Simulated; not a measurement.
# BNH₃ (quartet): B3LYP, r2SCAN0, wB97X-V over a scan of the distance B1–H4 along a hydrogen transfer, cc-pVDZ, part 2 of 3

Gaussian basis; cc-pVDZ, all electrons in the functionals. The steps go on from the part before.

### 15 r2SCAN0, 1.330 Å

Contents of in.yaml:

```yaml
crystal:
  periodic: [false, false, false]
  atoms:
    - {symbol: B, position_ang: [-1.289323, 0.000000, 0.000000]}
    - {symbol: H, position_ang: [-1.886057, 1.033571, 0.000000]}
    - {symbol: H, position_ang: [-1.886057, -1.033571, 0.000000]}
    - {symbol: H, position_ang: [0.040677, 0.000000, 0.000000]}
    - {symbol: N, position_ang: [1.263677, 0.000000, 0.000000]}
basis:
  gaussian: {orbitals: cc-pVDZ}
magnetization: {spin_polarized: true, initial_magnetization: 3}
hamiltonian: {xc: {name: r2SCAN0}}
```

Run with:

```
$ dft run in.yaml --threads 1 --pin off --events-out ev --progress --plain --max-ram 2393MiB
```

What it wrote, cut to the lines that bear on the results:

```text
Functional definition: r2SCAN0
  name "r2SCAN0"
  cite "Bursch, Neugebauer, Ehlert & Grimme, J. Chem. Phys. 156, 134105 (2022) doi:10.1063/5.0086040"
  cite "Furness, Kaplan, Ning, Perdew & Sun, J. Phys. Chem. Lett. 11, 8208 (2020) doi:10.1021/acs.jpclett.0c02405"
  cite "Furness, Kaplan, Ning, Perdew & Sun, J. Phys. Chem. Lett. 11, 9248 (2020) doi:10.1021/acs.jpclett.0c03077"
  parent r2scan
[...]
397 factors; integrals over basis functions are off by at most 1.4e-3 eV
[...]
mean field -2206.94641491 eV, -81.1037848260 hartree, gradient 1.4e-5 eV, S^2 3.762604; 1 other end points of the search recorded, 0 dependent functions left out
reference -2206.94642111 eV, -81.1037850538 hartree; 9, 6 occupied and 34, 37 virtual orbitals, 397 factors
Total energy: -2206.94642111 eV, -81.1037850538 hartree
```

Run time: 1.5 s. Hardware: 1 thread of Arm Neoverse V2, shared host.

From the report: ⟨S²⟩ of the determinant 3.763 (pure quartet: 3.75).

From 1.194 Å: +16.1 kJ/mol.

### 16 r2SCAN0, 1.376 Å

Contents of in.yaml:

```yaml
crystal:
  periodic: [false, false, false]
  atoms:
    - {symbol: B, position_ang: [-1.290989, 0.000000, 0.000000]}
    - {symbol: H, position_ang: [-1.887722, 1.033571, 0.000000]}
    - {symbol: H, position_ang: [-1.887722, -1.033571, 0.000000]}
    - {symbol: H, position_ang: [0.085011, 0.000000, 0.000000]}
    - {symbol: N, position_ang: [1.262011, 0.000000, 0.000000]}
basis:
  gaussian: {orbitals: cc-pVDZ}
magnetization: {spin_polarized: true, initial_magnetization: 3}
hamiltonian: {xc: {name: r2SCAN0}}
```

Launched as before.

What it wrote, cut to the lines that bear on the results:

```text
Functional definition: r2SCAN0
  name "r2SCAN0"
  cite "Bursch, Neugebauer, Ehlert & Grimme, J. Chem. Phys. 156, 134105 (2022) doi:10.1063/5.0086040"
  cite "Furness, Kaplan, Ning, Perdew & Sun, J. Phys. Chem. Lett. 11, 8208 (2020) doi:10.1021/acs.jpclett.0c02405"
  cite "Furness, Kaplan, Ning, Perdew & Sun, J. Phys. Chem. Lett. 11, 9248 (2020) doi:10.1021/acs.jpclett.0c03077"
  parent r2scan
[...]
399 factors; integrals over basis functions are off by at most 9.1e-4 eV
[...]
mean field -2206.87368820 eV, -81.1011121685 hartree, gradient 1.0e-5 eV, S^2 3.763379; 1 other end points of the search recorded, 0 dependent functions left out
reference -2206.87369442 eV, -81.1011123973 hartree; 9, 6 occupied and 34, 37 virtual orbitals, 399 factors
Total energy: -2206.87369442 eV, -81.1011123973 hartree
```

It took 1.4 s on 1 thread of Arm Neoverse V2, shared host.

From the report: ⟨S²⟩ of the determinant 3.763 (pure quartet: 3.75).

From 1.194 Å: +23.1 kJ/mol.

### 17 r2SCAN0, 1.422 Å

Contents of in.yaml:

```yaml
crystal:
  periodic: [false, false, false]
  atoms:
    - {symbol: B, position_ang: [-1.292654, 0.000000, 0.000000]}
    - {symbol: H, position_ang: [-1.889387, 1.033571, 0.000000]}
    - {symbol: H, position_ang: [-1.889387, -1.033571, 0.000000]}
    - {symbol: H, position_ang: [0.129346, 0.000000, 0.000000]}
    - {symbol: N, position_ang: [1.260346, 0.000000, 0.000000]}
basis:
  gaussian: {orbitals: cc-pVDZ}
magnetization: {spin_polarized: true, initial_magnetization: 3}
hamiltonian: {xc: {name: r2SCAN0}}
```

The command is unchanged.

What it wrote, cut to the lines that bear on the results:

```text
Functional definition: r2SCAN0
  name "r2SCAN0"
  cite "Bursch, Neugebauer, Ehlert & Grimme, J. Chem. Phys. 156, 134105 (2022) doi:10.1063/5.0086040"
  cite "Furness, Kaplan, Ning, Perdew & Sun, J. Phys. Chem. Lett. 11, 8208 (2020) doi:10.1021/acs.jpclett.0c02405"
  cite "Furness, Kaplan, Ning, Perdew & Sun, J. Phys. Chem. Lett. 11, 9248 (2020) doi:10.1021/acs.jpclett.0c03077"
  parent r2scan
[...]
399 factors; integrals over basis functions are off by at most 8.5e-4 eV
[...]
mean field -2206.80090269 eV, -81.0984373504 hartree, gradient 3.9e-5 eV, S^2 3.763589; 1 other end points of the search recorded, 0 dependent functions left out
reference -2206.80090894 eV, -81.0984375802 hartree; 9, 6 occupied and 34, 37 virtual orbitals, 399 factors
Total energy: -2206.80090894 eV, -81.0984375802 hartree
```

It took 1.5 s on 1 thread of Arm Neoverse V2, shared host.

From the report: ⟨S²⟩ of the determinant 3.764 (pure quartet: 3.75).

From 1.194 Å: +30.1 kJ/mol.

### 18 r2SCAN0, 1.467 Å

Contents of in.yaml:

```yaml
crystal:
  periodic: [false, false, false]
  atoms:
    - {symbol: B, position_ang: [-1.294283, 0.000000, 0.000000]}
    - {symbol: H, position_ang: [-1.891016, 1.033571, 0.000000]}
    - {symbol: H, position_ang: [-1.891016, -1.033571, 0.000000]}
    - {symbol: H, position_ang: [0.172717, 0.000000, 0.000000]}
    - {symbol: N, position_ang: [1.258717, 0.000000, 0.000000]}
basis:
  gaussian: {orbitals: cc-pVDZ}
magnetization: {spin_polarized: true, initial_magnetization: 3}
hamiltonian: {xc: {name: r2SCAN0}}
```

The command is unchanged.

What it wrote, cut to the lines that bear on the results:

```text
Functional definition: r2SCAN0
  name "r2SCAN0"
  cite "Bursch, Neugebauer, Ehlert & Grimme, J. Chem. Phys. 156, 134105 (2022) doi:10.1063/5.0086040"
  cite "Furness, Kaplan, Ning, Perdew & Sun, J. Phys. Chem. Lett. 11, 8208 (2020) doi:10.1021/acs.jpclett.0c02405"
  cite "Furness, Kaplan, Ning, Perdew & Sun, J. Phys. Chem. Lett. 11, 9248 (2020) doi:10.1021/acs.jpclett.0c03077"
  parent r2scan
[...]
397 factors; integrals over basis functions are off by at most 1.4e-3 eV
[...]
mean field -2206.72390569 eV, -81.0956077628 hartree, gradient 1.1e-5 eV, S^2 3.763262; 1 other end points of the search recorded, 0 dependent functions left out
reference -2206.72391197 eV, -81.0956079937 hartree; 9, 6 occupied and 34, 37 virtual orbitals, 397 factors
Total energy: -2206.72391197 eV, -81.0956079937 hartree
```

Run time: 1.4 s. Hardware: 1 thread of Arm Neoverse V2, shared host.

From the report: ⟨S²⟩ of the determinant 3.763 (pure quartet: 3.75).

From 1.194 Å: +37.6 kJ/mol.

### 19 r2SCAN0, 1.513 Å

Contents of in.yaml:

```yaml
crystal:
  periodic: [false, false, false]
  atoms:
    - {symbol: B, position_ang: [-1.295948, 0.000000, 0.000000]}
    - {symbol: H, position_ang: [-1.892682, 1.033571, 0.000000]}
    - {symbol: H, position_ang: [-1.892682, -1.033571, 0.000000]}
    - {symbol: H, position_ang: [0.217052, 0.000000, 0.000000]}
    - {symbol: N, position_ang: [1.257052, 0.000000, 0.000000]}
basis:
  gaussian: {orbitals: cc-pVDZ}
magnetization: {spin_polarized: true, initial_magnetization: 3}
hamiltonian: {xc: {name: r2SCAN0}}
```

The command is unchanged.

What it wrote, cut to the lines that bear on the results:

```text
Functional definition: r2SCAN0
  name "r2SCAN0"
  cite "Bursch, Neugebauer, Ehlert & Grimme, J. Chem. Phys. 156, 134105 (2022) doi:10.1063/5.0086040"
  cite "Furness, Kaplan, Ning, Perdew & Sun, J. Phys. Chem. Lett. 11, 8208 (2020) doi:10.1021/acs.jpclett.0c02405"
  cite "Furness, Kaplan, Ning, Perdew & Sun, J. Phys. Chem. Lett. 11, 9248 (2020) doi:10.1021/acs.jpclett.0c03077"
  parent r2scan
[...]
397 factors; integrals over basis functions are off by at most 1.2e-3 eV
[...]
mean field -2206.62448907 eV, -81.0919542695 hartree, gradient 3.5e-5 eV, S^2 3.762559; 1 other end points of the search recorded, 0 dependent functions left out
reference -2206.62449538 eV, -81.0919545013 hartree; 9, 6 occupied and 34, 37 virtual orbitals, 397 factors
Total energy: -2206.62449538 eV, -81.0919545013 hartree
```

Run time: 1.4 s. Hardware: 1 thread of Arm Neoverse V2, shared host.

From the report: ⟨S²⟩ of the determinant 3.763 (pure quartet: 3.75).

From 1.194 Å: +47.2 kJ/mol.

### 20 wB97X-V, 1.110 Å

Contents of in.yaml:

```yaml
crystal:
  periodic: [false, false, false]
  atoms:
    - {symbol: B, position_ang: [-1.281359, 0.000000, 0.000000]}
    - {symbol: H, position_ang: [-1.878092, 1.033571, 0.000000]}
    - {symbol: H, position_ang: [-1.878092, -1.033571, 0.000000]}
    - {symbol: H, position_ang: [-0.171359, 0.000000, 0.000000]}
    - {symbol: N, position_ang: [1.271641, 0.000000, 0.000000]}
basis:
  gaussian: {orbitals: cc-pVDZ}
magnetization: {spin_polarized: true, initial_magnetization: 3}
hamiltonian: {xc: {name: wB97X-V}}
```

Launched as before.

What it wrote, cut to the lines that bear on the results:

```text
Functional definition: wB97X-V
  name "wB97X-V"
  cite "Mardirossian & Head-Gordon, Phys. Chem. Chem. Phys. 16, 9904 (2014) doi:10.1039/C3CP54374A"
  cite "Becke, J. Chem. Phys. 107, 8554 (1997) doi:10.1063/1.475007"
  cite "Vydrov & Van Voorhis, J. Chem. Phys. 133, 244103 (2010) doi:10.1063/1.3521275"
[...]
      + integral(e_c_pw_opposite_spin*poly(b97_u_opposite, cos0, cos1)) + vv10(b, c)
397 factors; integrals over basis functions are off by at most 1.3e-3 eV
136 factors; integrals over basis functions are off by at most 1.3e-5 eV
[...]
mean field -2207.62015607 eV, -81.1285443570 hartree, gradient 4.3e-5 eV, S^2 3.754647; 0 other end points of the search recorded, 0 dependent functions left out
reference -2207.62015524 eV, -81.1285443264 hartree; 9, 6 occupied and 34, 37 virtual orbitals, 397 factors
Total energy: -2207.62015524 eV, -81.1285443264 hartree
```

It took 2.5 s on 1 thread of Arm Neoverse V2, shared host.

From the report: ⟨S²⟩ of the determinant 3.755 (pure quartet: 3.75).

### 21 wB97X-V, 1.194 Å

Contents of in.yaml:

```yaml
crystal:
  periodic: [false, false, false]
  atoms:
    - {symbol: B, position_ang: [-1.284380, 0.000000, 0.000000]}
    - {symbol: H, position_ang: [-1.881114, 1.033571, 0.000000]}
    - {symbol: H, position_ang: [-1.881114, -1.033571, 0.000000]}
    - {symbol: H, position_ang: [-0.090915, 0.000000, 0.000000]}
    - {symbol: N, position_ang: [1.268620, 0.000000, 0.000000]}
basis:
  gaussian: {orbitals: cc-pVDZ}
magnetization: {spin_polarized: true, initial_magnetization: 3}
hamiltonian: {xc: {name: wB97X-V}}
```

Launched as before.

What it wrote, cut to the lines that bear on the results:

```text
Functional definition: wB97X-V
  name "wB97X-V"
  cite "Mardirossian & Head-Gordon, Phys. Chem. Chem. Phys. 16, 9904 (2014) doi:10.1039/C3CP54374A"
  cite "Becke, J. Chem. Phys. 107, 8554 (1997) doi:10.1063/1.475007"
  cite "Vydrov & Van Voorhis, J. Chem. Phys. 133, 244103 (2010) doi:10.1063/1.3521275"
[...]
      + integral(e_c_pw_opposite_spin*poly(b97_u_opposite, cos0, cos1)) + vv10(b, c)
397 factors; integrals over basis functions are off by at most 1.2e-3 eV
136 factors; integrals over basis functions are off by at most 1.3e-5 eV
[...]
mean field -2207.65967421 eV, -81.1299966219 hartree, gradient 1.9e-5 eV, S^2 3.756061; 0 other end points of the search recorded, 0 dependent functions left out
reference -2207.65967340 eV, -81.1299965921 hartree; 9, 6 occupied and 34, 37 virtual orbitals, 397 factors
Total energy: -2207.65967340 eV, -81.1299965921 hartree
```

It took 2.5 s on 1 thread of Arm Neoverse V2, shared host.

From the report: ⟨S²⟩ of the determinant 3.756 (pure quartet: 3.75).

### 22 wB97X-V, 1.239 Å

Contents of in.yaml:

```yaml
crystal:
  periodic: [false, false, false]
  atoms:
    - {symbol: B, position_ang: [-1.286029, 0.000000, 0.000000]}
    - {symbol: H, position_ang: [-1.882762, 1.033571, 0.000000]}
    - {symbol: H, position_ang: [-1.882762, -1.033571, 0.000000]}
    - {symbol: H, position_ang: [-0.047029, 0.000000, 0.000000]}
    - {symbol: N, position_ang: [1.266971, 0.000000, 0.000000]}
basis:
  gaussian: {orbitals: cc-pVDZ}
magnetization: {spin_polarized: true, initial_magnetization: 3}
hamiltonian: {xc: {name: wB97X-V}}
```

Launched as before.

What it wrote:

```text
Functional definition: wB97X-V
  name "wB97X-V"
  cite "Mardirossian & Head-Gordon, Phys. Chem. Chem. Phys. 16, 9904 (2014) doi:10.1039/C3CP54374A"
  cite "Becke, J. Chem. Phys. 107, 8554 (1997) doi:10.1063/1.475007"
  cite "Vydrov & Van Voorhis, J. Chem. Phys. 133, 244103 (2010) doi:10.1063/1.3521275"
  parameter omega = 0.3/bohr
  parameter cx = 0.167
  parameter cx1 = 0.603
  parameter cx2 = 1.194
  parameter css0 = 0.556
  parameter css1 = -0.257
  parameter cos0 = 1.219
  parameter cos1 = -1.850
  parameter b = 6.0
  parameter c = 0.01
  exchange = spin_sum(e_x_unif_sr(omega)*poly(b97_u_x, 1 - cx, cx1, cx2)) + cx*exact_x_sr(omega) + exact_x_lr(omega)
  correlation = spin_sum(e_c_pw_same_spin*poly(b97_u_same, css0, css1))
      + integral(e_c_pw_opposite_spin*poly(b97_u_opposite, cos0, cos1)) + vv10(b, c)
397 factors; integrals over basis functions are off by at most 1.2e-3 eV
136 factors; integrals over basis functions are off by at most 1.4e-5 eV
mean field evaluation 1: about -2207.2265 eV, gradient 6.4e0 eV
mean field evaluation 2: about -2207.5652 eV, gradient 2.1e0 eV
mean field evaluation 4: about -2207.6178 eV, gradient 2.5e-1 eV
mean field evaluation 8: about -2207.6215 eV, gradient 4.8e-3 eV
mean field evaluation 16: about -2207.6215 eV, gradient 2.2e-5 eV
mean field -2207.62152350 eV, -81.1285946089 hartree, gradient 2.2e-5 eV, S^2 3.757022; 0 other end points of the search recorded, 0 dependent functions left out
reference -2207.62152270 eV, -81.1285945798 hartree; 9, 6 occupied and 34, 37 virtual orbitals, 397 factors
Total energy: -2207.62152270 eV, -81.1285945798 hartree
```

Wall time 2.5 s (1 thread of Arm Neoverse V2, shared host).

From the report: ⟨S²⟩ of the determinant 3.757 (pure quartet: 3.75).

From 1.194 Å: +3.7 kJ/mol.

### 23 wB97X-V, 1.285 Å

Contents of in.yaml:

```yaml
crystal:
  periodic: [false, false, false]
  atoms:
    - {symbol: B, position_ang: [-1.287694, 0.000000, 0.000000]}
    - {symbol: H, position_ang: [-1.884428, 1.033571, 0.000000]}
    - {symbol: H, position_ang: [-1.884428, -1.033571, 0.000000]}
    - {symbol: H, position_ang: [-0.002694, 0.000000, 0.000000]}
    - {symbol: N, position_ang: [1.265306, 0.000000, 0.000000]}
basis:
  gaussian: {orbitals: cc-pVDZ}
magnetization: {spin_polarized: true, initial_magnetization: 3}
hamiltonian: {xc: {name: wB97X-V}}
```

The command is unchanged.

What it wrote:

```text
Functional definition: wB97X-V
  name "wB97X-V"
  cite "Mardirossian & Head-Gordon, Phys. Chem. Chem. Phys. 16, 9904 (2014) doi:10.1039/C3CP54374A"
  cite "Becke, J. Chem. Phys. 107, 8554 (1997) doi:10.1063/1.475007"
  cite "Vydrov & Van Voorhis, J. Chem. Phys. 133, 244103 (2010) doi:10.1063/1.3521275"
  parameter omega = 0.3/bohr
  parameter cx = 0.167
  parameter cx1 = 0.603
  parameter cx2 = 1.194
  parameter css0 = 0.556
  parameter css1 = -0.257
  parameter cos0 = 1.219
  parameter cos1 = -1.850
  parameter b = 6.0
  parameter c = 0.01
  exchange = spin_sum(e_x_unif_sr(omega)*poly(b97_u_x, 1 - cx, cx1, cx2)) + cx*exact_x_sr(omega) + exact_x_lr(omega)
  correlation = spin_sum(e_c_pw_same_spin*poly(b97_u_same, css0, css1))
      + integral(e_c_pw_opposite_spin*poly(b97_u_opposite, cos0, cos1)) + vv10(b, c)
397 factors; integrals over basis functions are off by at most 1.2e-3 eV
136 factors; integrals over basis functions are off by at most 1.4e-5 eV
mean field evaluation 1: about -2207.1643 eV, gradient 6.6e0 eV
mean field evaluation 2: about -2207.5015 eV, gradient 2.3e0 eV
mean field evaluation 4: about -2207.5568 eV, gradient 2.5e-1 eV
mean field evaluation 8: about -2207.5603 eV, gradient 5.3e-3 eV
mean field evaluation 16: about -2207.5603 eV, gradient 4.9e-6 eV
mean field -2207.56026877 eV, -81.1263435391 hartree, gradient 4.9e-6 eV, S^2 3.758002; 0 other end points of the search recorded, 0 dependent functions left out
reference -2207.56026800 eV, -81.1263435110 hartree; 9, 6 occupied and 34, 37 virtual orbitals, 397 factors
Total energy: -2207.56026800 eV, -81.1263435110 hartree
```

Run time: 2.5 s. Hardware: 1 thread of Arm Neoverse V2, shared host.

From the report: ⟨S²⟩ of the determinant 3.758 (pure quartet: 3.75).

From 1.194 Å: +9.6 kJ/mol.

### 24 wB97X-V, 1.330 Å

Contents of in.yaml:

```yaml
crystal:
  periodic: [false, false, false]
  atoms:
    - {symbol: B, position_ang: [-1.289323, 0.000000, 0.000000]}
    - {symbol: H, position_ang: [-1.886057, 1.033571, 0.000000]}
    - {symbol: H, position_ang: [-1.886057, -1.033571, 0.000000]}
    - {symbol: H, position_ang: [0.040677, 0.000000, 0.000000]}
    - {symbol: N, position_ang: [1.263677, 0.000000, 0.000000]}
basis:
  gaussian: {orbitals: cc-pVDZ}
magnetization: {spin_polarized: true, initial_magnetization: 3}
hamiltonian: {xc: {name: wB97X-V}}
```

Same command.

What it wrote:

```text
Functional definition: wB97X-V
  name "wB97X-V"
  cite "Mardirossian & Head-Gordon, Phys. Chem. Chem. Phys. 16, 9904 (2014) doi:10.1039/C3CP54374A"
  cite "Becke, J. Chem. Phys. 107, 8554 (1997) doi:10.1063/1.475007"
  cite "Vydrov & Van Voorhis, J. Chem. Phys. 133, 244103 (2010) doi:10.1063/1.3521275"
  parameter omega = 0.3/bohr
  parameter cx = 0.167
  parameter cx1 = 0.603
  parameter cx2 = 1.194
  parameter css0 = 0.556
  parameter css1 = -0.257
  parameter cos0 = 1.219
  parameter cos1 = -1.850
  parameter b = 6.0
  parameter c = 0.01
  exchange = spin_sum(e_x_unif_sr(omega)*poly(b97_u_x, 1 - cx, cx1, cx2)) + cx*exact_x_sr(omega) + exact_x_lr(omega)
  correlation = spin_sum(e_c_pw_same_spin*poly(b97_u_same, css0, css1))
      + integral(e_c_pw_opposite_spin*poly(b97_u_opposite, cos0, cos1)) + vv10(b, c)
397 factors; integrals over basis functions are off by at most 1.4e-3 eV
136 factors; integrals over basis functions are off by at most 1.3e-5 eV
mean field evaluation 1: about -2207.0908 eV, gradient 6.8e0 eV
mean field evaluation 2: about -2207.4281 eV, gradient 2.5e0 eV
mean field evaluation 4: about -2207.4866 eV, gradient 2.4e-1 eV
mean field evaluation 8: about -2207.4897 eV, gradient 5.6e-3 eV
mean field evaluation 16: about -2207.4897 eV, gradient 2.4e-5 eV
mean field -2207.48969875 eV, -81.1237501386 hartree, gradient 2.4e-5 eV, S^2 3.758797; 0 other end points of the search recorded, 0 dependent functions left out
reference -2207.48969801 eV, -81.1237501117 hartree; 9, 6 occupied and 34, 37 virtual orbitals, 397 factors
Total energy: -2207.48969801 eV, -81.1237501117 hartree
```

Wall time 2.5 s (1 thread of Arm Neoverse V2, shared host).

From the report: ⟨S²⟩ of the determinant 3.759 (pure quartet: 3.75).

From 1.194 Å: +16.4 kJ/mol.

### 25 wB97X-V, 1.376 Å

Contents of in.yaml:

```yaml
crystal:
  periodic: [false, false, false]
  atoms:
    - {symbol: B, position_ang: [-1.290989, 0.000000, 0.000000]}
    - {symbol: H, position_ang: [-1.887722, 1.033571, 0.000000]}
    - {symbol: H, position_ang: [-1.887722, -1.033571, 0.000000]}
    - {symbol: H, position_ang: [0.085011, 0.000000, 0.000000]}
    - {symbol: N, position_ang: [1.262011, 0.000000, 0.000000]}
basis:
  gaussian: {orbitals: cc-pVDZ}
magnetization: {spin_polarized: true, initial_magnetization: 3}
hamiltonian: {xc: {name: wB97X-V}}
```

Launched as before.

What it wrote:

```text
Functional definition: wB97X-V
  name "wB97X-V"
  cite "Mardirossian & Head-Gordon, Phys. Chem. Chem. Phys. 16, 9904 (2014) doi:10.1039/C3CP54374A"
  cite "Becke, J. Chem. Phys. 107, 8554 (1997) doi:10.1063/1.475007"
  cite "Vydrov & Van Voorhis, J. Chem. Phys. 133, 244103 (2010) doi:10.1063/1.3521275"
  parameter omega = 0.3/bohr
  parameter cx = 0.167
  parameter cx1 = 0.603
  parameter cx2 = 1.194
  parameter css0 = 0.556
  parameter css1 = -0.257
  parameter cos0 = 1.219
  parameter cos1 = -1.850
  parameter b = 6.0
  parameter c = 0.01
  exchange = spin_sum(e_x_unif_sr(omega)*poly(b97_u_x, 1 - cx, cx1, cx2)) + cx*exact_x_sr(omega) + exact_x_lr(omega)
  correlation = spin_sum(e_c_pw_same_spin*poly(b97_u_same, css0, css1))
      + integral(e_c_pw_opposite_spin*poly(b97_u_opposite, cos0, cos1)) + vv10(b, c)
399 factors; integrals over basis functions are off by at most 9.1e-4 eV
136 factors; integrals over basis functions are off by at most 1.3e-5 eV
mean field evaluation 1: about -2207.0081 eV, gradient 7.1e0 eV
mean field evaluation 2: about -2207.3485 eV, gradient 2.7e0 eV
mean field evaluation 4: about -2207.4112 eV, gradient 2.2e-1 eV
mean field evaluation 8: about -2207.4138 eV, gradient 5.2e-3 eV
mean field evaluation 16: about -2207.4138 eV, gradient 2.4e-5 eV
mean field -2207.41380342 eV, -81.1209610367 hartree, gradient 2.4e-5 eV, S^2 3.759249; 0 other end points of the search recorded, 0 dependent functions left out
reference -2207.41380272 eV, -81.1209610112 hartree; 9, 6 occupied and 34, 37 virtual orbitals, 399 factors
Total energy: -2207.41380272 eV, -81.1209610112 hartree
```

Wall time 2.5 s (1 thread of Arm Neoverse V2, shared host).

From the report: ⟨S²⟩ of the determinant 3.759 (pure quartet: 3.75).

From 1.194 Å: +23.7 kJ/mol.

[end of part 2 of 3]
